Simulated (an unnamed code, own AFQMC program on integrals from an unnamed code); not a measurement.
# MgS₂ (singlet): quantum Monte Carlo beside coupled cluster at distance Mg1–S2 = 4.985 Å, cc-pVDZ

How near does AFQMC come to the top of the ladder for MgS₂ (singlet)?

Computed with the unnamed code, Gaussian basis, and an in-house AFQMC program on its integrals; all values are calculated. Level: cc-pVDZ, frozen cores.

To be run: PBE (unrestricted); PBE0 (unrestricted); B3LYP (unrestricted); wB97M-V (unrestricted); B2PLYP (unrestricted); CCSD(T) on RHF; CCSDT(Q) on RHF; Phaseless AFQMC, CISD trial on RHF; UHF; CCSD(T) on UHF; Phaseless AFQMC, CISD trial on UHF.

9 further runs of the same task are left out: 1 for a known fault of the program, 8 that didn't finish. Runs told in other sessions of the task aren't counted.

**1. The geometry**

The geometry derives from a PBE0/def2-TZVP stationary point (not a proven minimum). One bond is set to the value named and the two fragments are kept rigid.

3 atoms, charge 0, spin multiplicity 1.

Atoms are counted from 1 here; the program's logs count them from 0.

Bond lengths: Mg1–S3 2.272 Å.

**2. PBE (unrestricted)**

Input file in.yaml:

```yaml
crystal:
  periodic: [false, false, false]
  atoms:
    - {symbol: Mg, position_ang: [0.000000, 0.000000, 0.904169]}
    - {symbol: S, position_ang: [0.000000, 0.000000, -4.080831]}
    - {symbol: S, position_ang: [0.000000, 0.000000, 3.176662]}
basis:
  gaussian: {orbitals: cc-pVDZ}
magnetization: {spin_polarized: true, initial_magnetization: 0}
hamiltonian: {xc: {name: PBE}}
output: {orbitals: {seedname: orbitals}}
```

Started as:

```sh
$ dft run in.yaml --threads 1 --pin off --events-out ev --progress --plain --max-ram 1382MiB
```

Standard output:

```text
Functional definition: PBE
  name "PBE"
  cite "Perdew, Burke & Ernzerhof, Phys. Rev. Lett. 77, 3865 (1996) doi:10.1103/PhysRevLett.77.3865"
  parent pbe
  parameter kappa = 0.804
  parameter beta = 0.06672455060314922
  exchange = pbe_x(kappa = kappa, mu = beta*pi^2/3)
  correlation = pbe_c(beta = beta)
548 factors; integrals over basis functions are off by at most 6.8e-4 eV
mean field evaluation 1: about -27090.5938 eV, gradient 2.6e1 eV
mean field evaluation 2: about -26965.4292 eV, gradient 7.6e1 eV
mean field evaluation 4: about -27065.1906 eV, gradient 4.5e1 eV
mean field evaluation 8: about -27098.3013 eV, gradient 3.0e0 eV
mean field evaluation 16: about -27098.5232 eV, gradient 6.4e-1 eV
mean field evaluation 32: about -27099.4162 eV, gradient 2.3e-5 eV
mean field evaluation 64: about -27099.2844 eV, gradient 3.2e0 eV
mean field evaluation 96: about -27099.2300 eV, gradient 4.3e-3 eV
mean field evaluation 128: about -27097.7356 eV, gradient 1.7e-2 eV
mean field evaluation 160: about -27099.2901 eV, gradient 3.9e-5 eV
mean field evaluation 192: about -27099.2933 eV, gradient 4.1e-1 eV
mean field evaluation 224: about -27099.2306 eV, gradient 7.4e-2 eV
mean field evaluation 256: about -27099.3828 eV, gradient 8.1e-1 eV
mean field evaluation 288: about -27098.6306 eV, gradient 4.6e-1 eV
mean field evaluation 320: about -27099.3785 eV, gradient 1.2e0 eV
mean field evaluation 352: about -27098.6833 eV, gradient 1.2e0 eV
mean field evaluation 384: about -27099.4068 eV, gradient 3.8e-2 eV
mean field evaluation 416: about -27099.2570 eV, gradient 6.6e-1 eV
mean field -27099.41615445 eV, -995.8851750321 hartree, gradient 2.8e-6 eV, S^2 1.013259; 22 other end points of the search recorded, 0 dependent functions left out
reference -27099.41619763 eV, -995.8851766190 hartree; 22, 22 occupied and 32, 32 virtual orbitals, 548 factors
Total energy: -27099.41619763 eV, -995.8851766190 hartree
```

Run time: 79 s. Hardware: 1 thread of Arm Neoverse N1, shared host.

From the report: ⟨S²⟩ of the determinant 1.013 (pure singlet: 0.00). The determinant of PBE (⟨S²⟩ 1.01) is far from a pure spin state, so its energy mixes those of several spin states; that is harmless only where they are near-degenerate.

**3. PBE0 (unrestricted)**

in.yaml: that of step 2 with these lines changed.

```diff
@@ -9,3 +9,3 @@
 magnetization: {spin_polarized: true, initial_magnetization: 0}
-hamiltonian: {xc: {name: PBE}}
+hamiltonian: {xc: {name: PBE0}}
 output: {orbitals: {seedname: orbitals}}
```

The command is unchanged.

Standard output, shortened:

```text
Functional definition: PBE0
  name "PBE0"
  cite "Adamo & Barone, J. Chem. Phys. 110, 6158 (1999) doi:10.1063/1.478522"
  cite "Perdew, Burke & Ernzerhof, Phys. Rev. Lett. 77, 3865 (1996) doi:10.1103/PhysRevLett.77.3865"
  parent pbe
[...]
548 factors; integrals over basis functions are off by at most 6.8e-4 eV
[...]
mean field -27101.66310229 eV, -995.9677488422 hartree, gradient 1.1e-6 eV, S^2 1.891714; 27 other end points of the search recorded, 0 dependent functions left out
reference -27101.66313566 eV, -995.9677500683 hartree; 22, 22 occupied and 32, 32 virtual orbitals, 548 factors
Total energy: -27101.66313566 eV, -995.9677500683 hartree
```

It took 2.2 min on 1 thread of Arm Neoverse N1, shared host.

From the report: ⟨S²⟩ of the determinant 1.892 (pure singlet: 0.00). The determinant of PBE0 (⟨S²⟩ 1.89) is far from a pure spin state, so its energy mixes those of several spin states; that is harmless only where they are near-degenerate.

**4. B3LYP (unrestricted)**

in.yaml: that of step 3 with these lines changed.

```diff
@@ -9,3 +9,2 @@
 magnetization: {spin_polarized: true, initial_magnetization: 0}
-hamiltonian: {xc: {name: PBE0}}
-output: {orbitals: {seedname: orbitals}}
+hamiltonian: {xc: {name: B3LYP}}
```

Same command.

Standard output, shortened:

```text
Functional definition: B3LYP
  name "B3LYP"
  cite "Stephens, Devlin, Chabalowski & Frisch, J. Phys. Chem. 98, 11623 (1994) doi:10.1021/j100096a001"
  cite "Becke, Phys. Rev. A 38, 3098 (1988) doi:10.1103/PhysRevA.38.3098"
  cite "Lee, Yang & Parr, Phys. Rev. B 37, 785 (1988) doi:10.1103/PhysRevB.37.785"
  cite "Vosko, Wilk & Nusair, Can. J. Phys. 58, 1200 (1980) doi:10.1139/p80-159"
[...]
548 factors; integrals over basis functions are off by at most 6.8e-4 eV
[...]
mean field -27113.63029425 eV, -996.4075350348 hartree, gradient 1.4e-6 eV, S^2 1.840553; 28 other end points of the search recorded, 0 dependent functions left out
reference -27113.63054987 eV, -996.4075444289 hartree; 22, 22 occupied and 32, 32 virtual orbitals, 548 factors
Total energy: -27113.63054987 eV, -996.4075444289 hartree
```

It took 2.4 min on 1 thread of Arm Neoverse N1, shared host.

From the report: ⟨S²⟩ of the determinant 1.841 (pure singlet: 0.00). The determinant of B3LYP (⟨S²⟩ 1.84) is far from a pure spin state, so its energy mixes those of several spin states; that is harmless only where they are near-degenerate.

**5. wB97M-V (unrestricted)**

in.yaml: that of step 4 with these lines changed.

```diff
@@ -9,2 +9,3 @@
 magnetization: {spin_polarized: true, initial_magnetization: 0}
-hamiltonian: {xc: {name: B3LYP}}
+hamiltonian: {xc: {name: wB97M-V}}
+output: {orbitals: {seedname: orbitals}}
```

Same command.

Standard output, shortened:

```text
Functional definition: wB97M-V
  name "wB97M-V"
  cite "Mardirossian & Head-Gordon, J. Chem. Phys. 144, 214110 (2016) doi:10.1063/1.4952647"
  cite "Becke, J. Chem. Phys. 107, 8554 (1997) doi:10.1063/1.475007"
  cite "Vydrov & Van Voorhis, J. Chem. Phys. 133, 244103 (2010) doi:10.1063/1.3521275"
  # Of w^i u^j: cxij and so on, Table III.
[...]
  gx(w, u) = 1 - cx + cx01*u + cx10*w
  gss(w, u) = css00 + css04*u^4 + css10*w + css20*w^2 + css43*w^4*u^3
  gos(w, u) = cos00 + cos10*w + (cos20 + cos21*u)*w^2 + (cos60 + cos61*u)*w^6
[...]
      + integral(e_c_pw_mod_opposite_spin*gos(b97_w_opposite, b97_u_opposite)) + vv10(b, c)
548 factors; integrals over basis functions are off by at most 6.8e-4 eV
168 factors; integrals over basis functions are off by at most 1.2e-4 eV
[...]
mean field -27110.19047126 eV, -996.2811238716 hartree, gradient 1.9e-6 eV, S^2 1.003134; 6 other end points of the search recorded, 0 dependent functions left out
reference -27110.19052023 eV, -996.2811256713 hartree; 22, 22 occupied and 32, 32 virtual orbitals, 548 factors
Total energy: -27110.19052023 eV, -996.2811256713 hartree
```

Wall time 81 s (1 thread of Arm Neoverse N1, shared host); peak memory 0.27 GiB.

From the report: ⟨S²⟩ of the determinant 1.003 (pure singlet: 0.00). The determinant of wB97M-V (⟨S²⟩ 1.00) is far from a pure spin state, so its energy mixes those of several spin states; that is harmless only where they are near-degenerate.

**6. B2PLYP (unrestricted)**

in.yaml: that of step 5 with these lines changed.

```diff
@@ -9,3 +9,3 @@
 magnetization: {spin_polarized: true, initial_magnetization: 0}
-hamiltonian: {xc: {name: wB97M-V}}
-output: {orbitals: {seedname: orbitals}}
+hamiltonian: {xc: {name: B2PLYP}}
+correlation: {electrons: outside_noble_gas}
```

Same command.

Standard output, shortened:

```text
Functional definition: B2PLYP
  name "B2PLYP"
  cite "Grimme, J. Chem. Phys. 124, 034108 (2006) doi:10.1063/1.2148954"
  cite "Becke, Phys. Rev. A 38, 3098 (1988) doi:10.1103/PhysRevA.38.3098"
  cite "Lee, Yang & Parr, Phys. Rev. B 37, 785 (1988) doi:10.1103/PhysRevB.37.785"
[...]
548 factors; integrals over basis functions are off by at most 6.8e-4 eV
[...]
mean field -27099.71955282 eV, -995.8963247165 hartree, gradient 1.7e-10 eV, S^2 1.975195; 21 other end points of the search recorded, 0 dependent functions left out
15 core orbitals not correlated: weight in the atoms' cores, before any rotation towards them, 1.000 or more for the frozen orbitals, at most 0.000 for the correlated occupied ones
reference -27099.71971466 eV, -995.8963306639 hartree; 7, 7 occupied and 32, 32 virtual orbitals, 548 factors
second order -6.85374017 eV of doubles, -0.00000000 eV of singles
Total energy: -27101.57022450 eV, -995.9643356464 hartree
```

Run time: 2.5 min. Hardware: 1 thread of Arm Neoverse N1, shared host.

From the report: ⟨S²⟩ of the determinant 1.975 (pure singlet: 0.00). The determinant of B2PLYP (⟨S²⟩ 1.98) is far from a pure spin state, so its energy mixes those of several spin states; that is harmless only where they are near-degenerate.

**7. CCSD(T) on RHF**

in.yaml: that of step 6 with these lines changed.

```diff
@@ -8,4 +8,3 @@
   gaussian: {orbitals: cc-pVDZ}
-magnetization: {spin_polarized: true, initial_magnetization: 0}
-hamiltonian: {xc: {name: B2PLYP}}
-correlation: {electrons: outside_noble_gas}
+magnetization: {spin_polarized: false}
+correlation: {method: ccsd_t, electrons: outside_noble_gas, hamiltonian_folder: ham}
```

Launched as before.

Standard output, shortened:

```text
Functional definition: HF
  name "HF"
  cite "Fock, Z. Phys. 61, 126 (1930) doi:10.1007/BF01340294"
  parent pbe
[...]
548 factors; integrals over basis functions are off by at most 6.8e-4 eV
[...]
mean field -27062.39034098 eV, -994.5245014840 hartree, gradient 2.5e-6 eV, S^2 0.000000; 11 other end points of the search recorded, 0 dependent functions left out; unrestricted orbitals would lower it
[...]
determinant -27062.39034098 eV, -994.5245014840 hartree, with singles and doubles -27070.65576426 eV, -994.8282501872 hartree
determinant -27062.23699519 eV, -994.5188661300 hartree, with singles and doubles -27070.54235505 eV, -994.8240824755 hartree
determinant -27058.18702285 eV, -994.3700323919 hartree, with singles and doubles -27066.04425474 eV, -994.6587803379 hartree
determinant -27058.18591495 eV, -994.3699916774 hartree, with singles and doubles -27066.04372123 eV, -994.6587607320 hartree
determinant -27062.39034098 eV, -994.5245014840 hartree, with singles and doubles -27070.74205522 eV, -994.8314213214 hartree
determinant -27062.23699519 eV, -994.5188661300 hartree, with singles and doubles -27070.64984275 eV, -994.8280325756 hartree
[...]
unrestricted determinant -27065.79902327 eV, -994.6497682477 hartree, S^2 2.0063
15 core orbitals not correlated: weight in the atoms' cores, before any rotation towards them, 1.000 or more for the frozen orbitals, at most 0.000 for the correlated occupied ones
reference -27062.39034098 eV, -994.5245014840 hartree; 7, 7 occupied and 32, 32 virtual orbitals, 548 factors
second order -7.11338135 eV of doubles, -0.00000000 eV of singles
cycle   1  -8.35171798 eV  change   -3.7e-6 eV  update   4.7e-6
perturbative correction -0.41330753 eV, -0.0151887716 hartree
WARN: in the space of 8 natural orbitals, full CI finds another state of this spin 0.295 eV below this run's state, or below the method's energy where it doesn't find this run's state
Total energy: -27071.15536649 eV, -994.8466102305 hartree
```

Wall time 25 s (1 thread of Arm Neoverse N1, shared host).

From the report: correlation -8.7650 eV; T1 0.028; largest double amplitude 0.29. The report marks this result as in doubt.

This run also writes the integrals to the folder ham.

**8. CCSDT(Q) on RHF**

in.yaml: that of step 7 with these lines changed.

```diff
@@ -9,2 +9,2 @@
 magnetization: {spin_polarized: false}
-correlation: {method: ccsd_t, electrons: outside_noble_gas, hamiltonian_folder: ham}
+correlation: {method: ccsdt_q, electrons: outside_noble_gas}
```

Same command.

Standard output, shortened:

```text
Functional definition: HF
  name "HF"
  cite "Fock, Z. Phys. 61, 126 (1930) doi:10.1007/BF01340294"
  parent pbe
[...]
991 factors; integrals over basis functions are off by at most 2.0e-7 eV
[...]
mean field -27062.39041484 eV, -994.5245041985 hartree, gradient 2.8e-6 eV, S^2 0.000000; 11 other end points of the search recorded, 0 dependent functions left out; unrestricted orbitals would lower it
[...]
determinant -27062.39041484 eV, -994.5245041985 hartree, with singles and doubles -27070.65587057 eV, -994.8282540940 hartree
determinant -27062.23706692 eV, -994.5188687663 hartree, with singles and doubles -27070.54246089 eV, -994.8240863649 hartree
determinant -27058.18715015 eV, -994.3700370701 hartree, with singles and doubles -27066.04443731 eV, -994.6587870474 hartree
determinant -27058.18604226 eV, -994.3699963558 hartree, with singles and doubles -27066.04390543 eV, -994.6587675009 hartree
determinant -27062.39041484 eV, -994.5245041985 hartree, with singles and doubles -27070.74216783 eV, -994.8314254597 hartree
determinant -27062.23706692 eV, -994.5188687663 hartree, with singles and doubles -27070.64995324 eV, -994.8280366360 hartree
[...]
unrestricted determinant -27065.79910668 eV, -994.6497713130 hartree, S^2 2.0063
15 core orbitals not correlated: weight in the atoms' cores, before any rotation towards them, 1.000 or more for the frozen orbitals, at most 0.000 for the correlated occupied ones
reference -27062.39041484 eV, -994.5245041985 hartree; 7, 7 occupied and 32, 32 virtual orbitals, 991 factors
second order -7.11343676 eV of doubles, -0.00000000 eV of singles
cycle   1  -7.68525418 eV  change   -5.7e-1 eV  update   1.5e-1
[...]
cycle 118  -8.92104950 eV  change   -9.5e-8 eV  update   1.2e-6
perturbative correction -0.04703179 eV, -0.0017283864 hartree
WARN: these amplitudes may be one of several solutions (largest doubles amplitude 0.97, level shift 0.00 eV)
WARN: in the space of 8 natural orbitals, full CI finds another state of this spin 0.427 eV below this run's state, or below the method's energy where it doesn't find this run's state
Total energy: -27071.35849613 eV, -994.8540751071 hartree
```

Run time: 2.7 min. Hardware: 1 thread of Arm Neoverse N1, shared host; peak memory 0.39 GiB.

From the report: correlation -8.9681 eV; T1 0.031; largest double amplitude 0.97. The report flags that the cluster equations may have other roots.

(Part 1 of 2 ends here.)
